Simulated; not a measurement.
# CN (doublet): one geometry, many settings at distance N1–C2 = 2.125 Å

What do other methods and options give for CN (doublet) at this geometry, and how long do they take?

Computed with an electronic-structure code, Gaussian basis. Level: the settings change from run to run.

27 further runs of the same task are left out: 7 for a known fault of the program, 17 that didn't finish, 3 set aside as unsound or not needed.

### Step 1. What is computed

The geometry derives from a PBE0/def2-TZVP stationary point (not a proven minimum). One bond is set to the value named and the two fragments are kept rigid.

2 atoms, charge 0, spin multiplicity 2.

Atoms are counted from 1 here; the program's logs count them from 0.

No contacts short enough for the rule that draws bonds.

### Step 2. MP2 on UHF/6-31G

in.yaml reads:

```yaml
crystal:
  periodic: [false, false, false]
  atoms:
    - {symbol: N, position_ang: [0.000000, 0.000000, 0.000000]}
    - {symbol: C, position_ang: [0.000000, 0.000000, 2.125000]}
basis:
  gaussian: {orbitals: 6-31G}
magnetization: {spin_polarized: true, initial_magnetization: 1}
correlation: {method: mp2, electrons: valence}
output: {forces: true}
```

The run is started by

```
$ dft run in.yaml --threads 1 --pin off --events-out ev --progress --plain --max-ram 2393MiB
```

Output:

```text
Functional definition: HF
  name "HF"
  cite "Fock, Z. Phys. 61, 126 (1930) doi:10.1007/BF01340294"
  parent pbe
  exchange = exact_x
  correlation = 0
259 factors; integrals over basis functions are off by at most 1.1e-4 eV
mean field evaluation 1: about -2490.0920 eV, gradient 3.2e1 eV
mean field evaluation 2: about -2490.0926 eV, gradient 3.2e1 eV
mean field evaluation 4: about -2498.4873 eV, gradient 5.0e0 eV
mean field evaluation 8: about -2499.7185 eV, gradient 2.6e0 eV
mean field evaluation 16: about -2500.1354 eV, gradient 8.1e-1 eV
mean field evaluation 32: about -2504.9425 eV, gradient 1.9e-1 eV
mean field evaluation 64: about -2504.8420 eV, gradient 5.7e-2 eV
mean field evaluation 96: about -2502.9008 eV, gradient 1.2e-1 eV
mean field evaluation 128: about -2501.5995 eV, gradient 2.3e0 eV
mean field evaluation 160: about -2500.0602 eV, gradient 3.5e-1 eV
mean field evaluation 192: about -2500.0487 eV, gradient 3.9e-1 eV
mean field evaluation 224: about -2500.0723 eV, gradient 2.6e-1 eV
mean field -2504.94429387 eV, -92.0550048873 hartree, gradient 2.3e-6 eV, S^2 2.737403; 12 other end points of the search recorded, 0 dependent functions left out
2 core orbitals not correlated: weight in the atoms' cores, before any rotation towards them, 1.000 or more for the frozen orbitals, at most 0.000 for the correlated occupied ones
reference -2504.94429387 eV, -92.0550048873 hartree; 5, 4 occupied and 11, 12 virtual orbitals, 259 factors
second order -1.50965871 eV of doubles, -0.00000000 eV of singles
the calculation of the forces begins
Total energy: -2506.45395258 eV, -92.1104838217 hartree
Atom 0 at     0.000000     0.000000     0.000000 Å, force    -0.000000    -0.000000     0.064831 eV/Å
Atom 1 at     0.000000     0.000000     2.125000 Å, force     0.000000     0.000000    -0.064831 eV/Å
Dipole moment:     0.000000    -0.000000    -0.138615 e Å
```

It took 0.51 s on 1 thread of Arm Neoverse V1, shared host.

From the report: ⟨S²⟩ of the determinant 2.737 (pure doublet: 0.75). The determinant is far from a pure spin state, so its energy mixes those of several spin states (harmless only where they are near-degenerate, as at dissociation).

### Step 3. NEVPT4(SD)(1,3)/cc-pVDZ

in.yaml reads:

```yaml
crystal:
  periodic: [false, false, false]
  atoms:
    - {symbol: N, position_ang: [0.000000, 0.000000, 0.000000]}
    - {symbol: C, position_ang: [0.000000, 0.000000, 2.125000]}
basis:
  gaussian: {orbitals: cc-pVDZ}
magnetization: {spin_polarized: false, initial_magnetization: 1}
correlation: {method: fic_nevpt4_sd, electrons: valence, active_space: {window: {electrons: 1, orbitals: 3}}}
```

Same command.

Output (excerpt; [...] marks lines left out):

```text
Functional definition: HF
  name "HF"
  cite "Fock, Z. Phys. 61, 126 (1930) doi:10.1007/BF01340294"
  parent pbe
[...]
271 factors; integrals over basis functions are off by at most 1.5e-3 eV
[...]
mean field -2500.67020093 eV, -91.8979348690 hartree, gradient 2.7e-6 eV, S^2 0.750000; 18 other end points of the search recorded, 0 dependent functions left out
reference -2500.67020093 eV, -91.8979348690 hartree; 7, 6 occupied and 21, 22 virtual orbitals, 271 factors
state -2500.67020093 eV, -91.8979348690 hartree
state -2500.67020093 eV, -91.8979348690 hartree; corrected -2507.83611519 eV, -92.1612773610 hartree
state -2500.39343000 eV, -91.8877637249 hartree
state -2500.39343000 eV, -91.8877637249 hartree; corrected -2507.05944118 eV, -92.1327351175 hartree
state -2500.67020093 eV, -91.8979348690 hartree; corrected -2507.83611519 eV, -92.1612773610 hartree
WARN: 2 active orbitals are nearly empty or full. The corrections depend on them more than the energy does, and are more stable in an active space without them
Total energy: -2507.83611519 eV, -92.1612773610 hartree
```

Run time: 2.5 s. Hardware: 1 thread of Arm Neoverse V1, shared host.

From the report: 2 determinants; active occupations 1.00, 0.00, 0.00. The report marks this result as in doubt.

### Step 4. MP2 on UHF/cc-pVDZ

in.yaml reads:

```yaml
crystal:
  periodic: [false, false, false]
  atoms:
    - {symbol: N, position_ang: [0.000000, 0.000000, 0.000000]}
    - {symbol: C, position_ang: [0.000000, 0.000000, 2.125000]}
basis:
  gaussian: {orbitals: cc-pVDZ}
magnetization: {spin_polarized: true, initial_magnetization: 1}
correlation: {method: mp2, electrons: outside_noble_gas}
```

Same command.

Output (excerpt; [...] marks lines left out):

```text
Functional definition: HF
  name "HF"
  cite "Fock, Z. Phys. 61, 126 (1930) doi:10.1007/BF01340294"
  parent pbe
[...]
271 factors; integrals over basis functions are off by at most 1.5e-3 eV
[...]
mean field -2505.40048160 eV, -92.0717694775 hartree, gradient 1.6e-6 eV, S^2 2.752799; 14 other end points of the search recorded, 0 dependent functions left out
2 core orbitals not correlated: weight in the atoms' cores, before any rotation towards them, 1.000 or more for the frozen orbitals, at most 0.000 for the correlated occupied ones
reference -2505.40048160 eV, -92.0717694775 hartree; 5, 4 occupied and 21, 22 virtual orbitals, 271 factors
second order -3.49352485 eV of doubles, -0.00000000 eV of singles
Total energy: -2508.89400645 eV, -92.2001541476 hartree
```

Wall time 0.82 s (1 thread of Arm Neoverse V1, shared host).

From the report: ⟨S²⟩ of the determinant 2.753 (pure doublet: 0.75). The determinant is far from a pure spin state, so its energy mixes those of several spin states (harmless only where they are near-degenerate, as at dissociation).

### Step 5. CCSD(T) on UHF/6-31G

in.yaml reads:

```yaml
crystal:
  periodic: [false, false, false]
  atoms:
    - {symbol: N, position_ang: [0.000000, 0.000000, 0.000000]}
    - {symbol: C, position_ang: [0.000000, 0.000000, 2.125000]}
basis:
  gaussian: {orbitals: 6-31G}
magnetization: {spin_polarized: true, initial_magnetization: 1}
correlation: {method: ccsd_t, electrons: outside_noble_gas}
accuracy: high
```

Same command.

Output (excerpt; [...] marks lines left out):

```text
Functional definition: HF
  name "HF"
  cite "Fock, Z. Phys. 61, 126 (1930) doi:10.1007/BF01340294"
  parent pbe
[...]
420 factors; integrals over basis functions are off by at most 2.0e-9 eV
[...]
mean field -2504.94432708 eV, -92.0550061081 hartree, gradient 2.6e-8 eV, S^2 2.737400; 24 other end points of the search recorded, 0 dependent functions left out
determinant -2504.94432708 eV, -92.0550061081 hartree, with singles and doubles -2507.15581384 eV, -92.1362767475 hartree
determinant -2504.84144648 eV, -92.0512253155 hartree, with singles and doubles -2507.46517259 eV, -92.1476454717 hartree
determinant -2503.37659429 eV, -91.9973929904 hartree, with singles and doubles -2506.60986821 eV, -92.1162136153 hartree
determinant -2503.06801608 eV, -91.9860529507 hartree, with singles and doubles -2506.72701745 eV, -92.1205187708 hartree
determinant -2502.90119951 eV, -91.9799225546 hartree, with singles and doubles -2506.47250502 eV, -92.1111656113 hartree
[...]
determinant -2501.78086371 eV, -91.9387509735 hartree, with singles and doubles -2507.30888132 eV, -92.1419018735 hartree
determinant -2501.67132137 eV, -91.9347253666 hartree, with singles and doubles -2506.23969340 eV, -92.1026099421 hartree
determinant -2501.65872123 eV, -91.9342623199 hartree, with no singles and doubles
2 core orbitals not correlated: weight in the atoms' cores, before any rotation towards them, 1.000 or more for the frozen orbitals, at most 0.000 for the correlated occupied ones
reference -2504.94432708 eV, -92.0550061081 hartree; 5, 4 occupied and 11, 12 virtual orbitals, 420 factors
second order -1.50966241 eV of doubles, -0.00000000 eV of singles
cycle   1  -2.23685254 eV  change   -3.0e-6 eV  update   4.2e-6
[...]
cycle  30  -2.23686109 eV  change   7.0e-10 eV  update  7.5e-10
perturbative correction -0.06313560 eV, -0.0023201906 hartree
WARN: in the space of 8 natural orbitals, full CI finds another state of this spin 0.311 eV below this run's state, or below the method's energy where it doesn't find this run's state
Total energy: -2507.24432378 eV, -92.1395294276 hartree
```

Run time: 7.5 s. Hardware: 1 thread of Arm Neoverse V1, shared host.

From the report: ⟨S²⟩ of the determinant 2.737 (pure doublet: 0.75); correlation -2.3000 eV; T1 0.037; largest double amplitude 0.08. The determinant is far from a pure spin state, so its energy mixes those of several spin states (harmless only where they are near-degenerate, as at dissociation). The report marks this result as in doubt.

### Step 6. BCCD(T) on ROHF/6-31G

in.yaml reads:

```yaml
crystal:
  periodic: [false, false, false]
  atoms:
    - {symbol: N, position_ang: [0.000000, 0.000000, 0.000000]}
    - {symbol: C, position_ang: [0.000000, 0.000000, 2.125000]}
basis:
  gaussian: {orbitals: 6-31G}
magnetization: {spin_polarized: false, initial_magnetization: 1}
correlation: {method: bccd_t, electrons: outside_noble_gas}
accuracy: high
output: {forces: true}
```

Same command.

Output (excerpt; [...] marks lines left out):

```text
Functional definition: HF
  name "HF"
  cite "Fock, Z. Phys. 61, 126 (1930) doi:10.1007/BF01340294"
  parent pbe
[...]
420 factors; integrals over basis functions are off by at most 2.0e-9 eV
[...]
mean field -2500.19442982 eV, -91.8804506033 hartree, gradient 9.9e-8 eV, S^2 0.750000; 25 other end points of the search recorded, 0 dependent functions left out
[...]
determinant -2500.19442982 eV, -91.8804506033 hartree, with singles and doubles -2505.21575908 eV, -92.0649810499 hartree
determinant -2500.00588542 eV, -91.8735217244 hartree, with singles and doubles -2503.28758755 eV, -91.9941220531 hartree
determinant -2499.85915903 eV, -91.8681296291 hartree, with singles and doubles -2504.62100275 eV, -92.0431241578 hartree
determinant -2499.48458992 eV, -91.8543644679 hartree, with singles and doubles -2502.98236027 eV, -91.9829051574 hartree
[...]
unrestricted determinant -2504.94432708 eV, -92.0550061081 hartree, S^2 2.7374
2 core orbitals not correlated: weight in the atoms' cores, before any rotation towards them, 1.000 or more for the frozen orbitals, at most 0.000 for the correlated occupied ones
reference -2498.80328339 eV, -91.8293269149 hartree; 5, 4 occupied and 11, 12 virtual orbitals, 420 factors
second order -8.31758130 eV of doubles, -0.02878015 eV of singles
cycle   1  -8.50323679 eV  change    8.9e-3 eV  update   8.1e-2
[...]
cycle  48  -8.69243107 eV  change  -8.2e-10 eV  update  4.8e-10
perturbative correction -0.15169489 eV, -0.0055746845 hartree
WARN: these amplitudes may be one of several solutions (largest doubles amplitude 0.20, level shift 6.68 eV)
[...]
Total energy: -2507.64740935 eV, -92.1543425492 hartree
Atom 0 at     0.000000     0.000000     0.000000 Å, force    -0.000000    -0.000000     2.098510 eV/Å
Atom 1 at     0.000000     0.000000     2.125000 Å, force     0.000000     0.000000    -2.098510 eV/Å
Dipole moment:    -0.000000    -0.000000     0.163563 e Å
```

Wall time 3.6 s (1 thread of Arm Neoverse V1, shared host).

From the report: correlation -8.8441 eV; largest double amplitude 0.20. The report flags that the cluster equations may have other roots.

### Step 7. HF/6-31G*

in.yaml reads:

```yaml
crystal:
  periodic: [false, false, false]
  atoms:
    - {symbol: N, position_ang: [0.000000, 0.000000, 0.000000]}
    - {symbol: C, position_ang: [0.000000, 0.000000, 2.125000]}
basis:
  gaussian: {orbitals: "6-31G*", point_charges: [{charge: -0.50, position_ang: [3.303, -0.066, 0.218]}]}
magnetization: {spin_polarized: false, initial_magnetization: 1}
hamiltonian: {xc: hf}
output: {forces: true, orbitals: {seedname: orbitals}}
```

Same command.

Output (excerpt; [...] marks lines left out):

```text
Functional definition: HF
  name "HF"
  cite "Fock, Z. Phys. 61, 126 (1930) doi:10.1007/BF01340294"
  parent pbe
[...]
279 factors; integrals over basis functions are off by at most 8.3e-4 eV
[...]
mean field -2500.43509935 eV, -91.8892950455 hartree, gradient 2.8e-7 eV, S^2 0.750000; 14 other end points of the search recorded, 0 dependent functions left out
[...]
reference -2500.43509935 eV, -91.8892950455 hartree; 7, 6 occupied and 23, 24 virtual orbitals, 279 factors
Total energy: -2500.43509935 eV, -91.8892950455 hartree
Atom 0 at     0.000000     0.000000     0.000000 Å, force     0.004149    -0.000083     5.181426 eV/Å
Atom 1 at     0.000000     0.000000     2.125000 Å, force     0.061959    -0.001238    -5.216924 eV/Å
Dipole moment:     0.051646    -0.001032     0.287418 e Å
```

It took 0.93 s on 1 thread of Arm Neoverse V1, shared host.

### Step 8. NEVPT2(5,7)/6-31G

in.yaml reads:

```yaml
crystal:
  periodic: [false, false, false]
  atoms:
    - {symbol: N, position_ang: [0.000000, 0.000000, 0.000000]}
    - {symbol: C, position_ang: [0.000000, 0.000000, 2.125000]}
basis:
  gaussian: {orbitals: 6-31G}
magnetization: {spin_polarized: false, initial_magnetization: 1}
correlation: {method: sc_nevpt2, electrons: outside_noble_gas, active_space: {window: {electrons: 5, orbitals: 7}}}
output: {forces: true}
```

Same command.

Output (excerpt; [...] marks lines left out):

```text
Functional definition: HF
  name "HF"
  cite "Fock, Z. Phys. 61, 126 (1930) doi:10.1007/BF01340294"
  parent pbe
[...]
259 factors; integrals over basis functions are off by at most 1.1e-4 eV
[...]
mean field -2500.19437138 eV, -91.8804484558 hartree, gradient 7.2e-6 eV, S^2 0.750000; 17 other end points of the search recorded, 0 dependent functions left out
reference -2500.19437138 eV, -91.8804484558 hartree; 7, 6 occupied and 11, 12 virtual orbitals, 259 factors
state -2505.61025113 eV, -92.0794783655 hartree
state -2505.61025113 eV, -92.0794783655 hartree; corrected -2507.06146077 eV, -92.1328093361 hartree
[...]
Total energy: -2507.06146077 eV, -92.1328093361 hartree
Atom 0 at     0.000000     0.000000     0.000000 Å, force     0.000000     0.000000     1.915292 eV/Å
Atom 1 at     0.000000     0.000000     2.125000 Å, force    -0.000000    -0.000000    -1.915292 eV/Å
Dipole moment:     0.000000     0.000000     0.150680 e Å
```

Run time: 4.6 s. Hardware: 1 thread of Arm Neoverse V1, shared host.

From the report: 365 determinants; active occupations 1.71, 1.33, 1.00, 0.67, 0.29, 0.00, 0.00.

### Step 9. CASCI(5,4)/def2-SVP

in.yaml reads:

```yaml
crystal:
  periodic: [false, false, false]
  atoms:
    - {symbol: N, position_ang: [0.000000, 0.000000, 0.000000]}
    - {symbol: C, position_ang: [0.000000, 0.000000, 2.125000]}
basis:
  gaussian: {orbitals: def2-SVP}
magnetization: {spin_polarized: false, initial_magnetization: 1}
correlation: {active_space: {window: {electrons: 5, orbitals: 4}, fixed_orbitals: true}}
scf: {lower_state_search: off}
```

Launched as before.

Output:

```text
Functional definition: HF
  name "HF"
  cite "Fock, Z. Phys. 61, 126 (1930) doi:10.1007/BF01340294"
  parent pbe
  exchange = exact_x
  correlation = 0
these checks for a lower state are left out or cut short: stability, starts, cluster_reference, orbital_swaps, neighbouring_geometries, increment
286 factors; integrals over basis functions are off by at most 5.3e-4 eV
mean field evaluation 1: about -2488.8792 eV, gradient 4.2e1 eV
mean field evaluation 2: about -2488.8804 eV, gradient 4.2e1 eV
mean field evaluation 4: about -2495.9005 eV, gradient 9.9e0 eV
mean field evaluation 8: about -2497.2124 eV, gradient 4.2e0 eV
mean field evaluation 16: about -2497.6979 eV, gradient 4.6e-2 eV
mean field -2497.69790608 eV, -91.7887050478 hartree, gradient 1.9e-6 eV, S^2 0.750000; 0 other end points of the search recorded, 0 dependent functions left out
reference -2497.69790608 eV, -91.7887050478 hartree; 7, 6 occupied and 21, 22 virtual orbitals, 286 factors
state -2498.46193165 eV, -91.8167824700 hartree
Total energy: -2498.46193165 eV, -91.8167824700 hartree
Checks for a lower state left out: stability, starts, cluster_reference, orbital_swaps, neighbouring_geometries, increment
```

Wall time 0.09 s (1 thread of Arm Neoverse V1, shared host).

From the report: 6 determinants; active occupations 2.00, 1.35, 1.00, 0.65.

### Step 10. CCSD on UHF/x2c-TZVPPall

in.yaml reads:

```yaml
crystal:
  periodic: [false, false, false]
  atoms:
    - {symbol: N, position_ang: [0.000000, 0.000000, 0.000000]}
    - {symbol: C, position_ang: [0.000000, 0.000000, 2.125000]}
basis:
  gaussian: {orbitals: x2c-TZVPPall}
magnetization: {spin_polarized: true, initial_magnetization: 1}
correlation: {method: ccsd, electrons: outside_noble_gas}
```

Same command.

Output (excerpt; [...] marks lines left out):

```text
Functional definition: HF
  name "HF"
  cite "Fock, Z. Phys. 61, 126 (1930) doi:10.1007/BF01340294"
  parent pbe
[...]
388 factors; integrals over basis functions are off by at most 8.6e-4 eV
[...]
mean field -2507.08066706 eV, -92.1335151541 hartree, gradient 5.7e-7 eV, S^2 2.759731; 31 other end points of the search recorded, 0 dependent functions left out
determinant -2507.08066706 eV, -92.1335151541 hartree, with singles and doubles -2512.81306784 eV, -92.3441769973 hartree
determinant -2506.96894740 eV, -92.1294095324 hartree, with singles and doubles -2513.12969155 eV, -92.3558127038 hartree
determinant -2505.83803024 eV, -92.0878490934 hartree, with singles and doubles -2512.02566726 eV, -92.3152405597 hartree
determinant -2505.57951049 eV, -92.0783486675 hartree, with singles and doubles -2512.18402094 eV, -92.3210599500 hartree
[...]
determinant -2507.08066706 eV, -92.1335151541 hartree, with singles and doubles -2512.75301939 eV, -92.3419702573 hartree
determinant -2506.96894740 eV, -92.1294095324 hartree, with singles and doubles -2513.09516399 eV, -92.3545438395 hartree
determinant -2505.33462078 eV, -92.0693491368 hartree, with singles and doubles -2512.75009239 eV, -92.3418626923 hartree
2 core orbitals not correlated: weight in the atoms' cores, before any rotation towards them, 1.000 or more for the frozen orbitals, at most 0.000 for the correlated occupied ones
reference -2506.96894740 eV, -92.1294095324 hartree; 5, 4 occupied and 55, 56 virtual orbitals, 388 factors
second order -4.81581881 eV of doubles, -0.00000000 eV of singles
cycle   1  -6.12621600 eV  change    5.9e-7 eV  update   4.1e-6
WARN: the results are in doubt because among natural orbitals full CI differs from the method by -0.080 eV
Total energy: -2513.09516340 eV, -92.3545438177 hartree
Relativity: scalar
In doubt: among natural orbitals full CI differs from the method by -0.080 eV
```

It took 17 s on 1 thread of Arm Neoverse V1, shared host.

From the report: ⟨S²⟩ of the determinant 2.488 (pure doublet: 0.75); correlation -6.1262 eV; T1 0.054; largest double amplitude 0.11. The determinant is far from a pure spin state, so its energy mixes those of several spin states (harmless only where they are near-degenerate, as at dissociation). The program marks this result as in doubt; its last lines say why.

### Step 11. The runs in one table


```csv
level,correlated,functions,energy (eV),from FCI (meV),time
MP2 on UHF/6-31G,valence,18,-2506.4540,1344.5,0.51 s
"NEVPT4(SD)(1,3)/cc-pVDZ †",valence,28,-2507.8361,,2.5 s
MP2 on UHF/cc-pVDZ,outside noble gas,28,-2508.8940,,0.82 s
CCSD(T) on UHF/6-31G †,outside noble gas,18,-2507.2443,554.2,7.5 s
BCCD(T) on ROHF/6-31G †,outside noble gas,18,-2507.6474,151.1,3.6 s
HF/6-31G* (beside a point charge),,30,-2500.4351,,0.93 s
"NEVPT2(5,7)/6-31G",outside noble gas,18,-2507.0615,737.0,4.6 s
"CASCI(5,4)/def2-SVP",,28,-2498.4619,,0.09 s
CCSD on UHF/x2c-TZVPPall †,outside noble gas,62,-2513.0952,,17 s
```

### Step 12. Results

```
quantity                             value
    runs                                 9
quickest       CASCI(5,4)/def2-SVP, 0.09 s
 slowest  CCSD on UHF/x2c-TZVPPall †, 17 s
```

What this shows: Total energies in different bases, with other cores or another treatment of relativity can't be set against each other. CCSD on UHF/x2c-TZVPPall † took 189 times as long as CASCI(5,4)/def2-SVP; the jobs differ in more than the method. Among the correlated runs with a miss given, it spans +151 to +1345 meV.
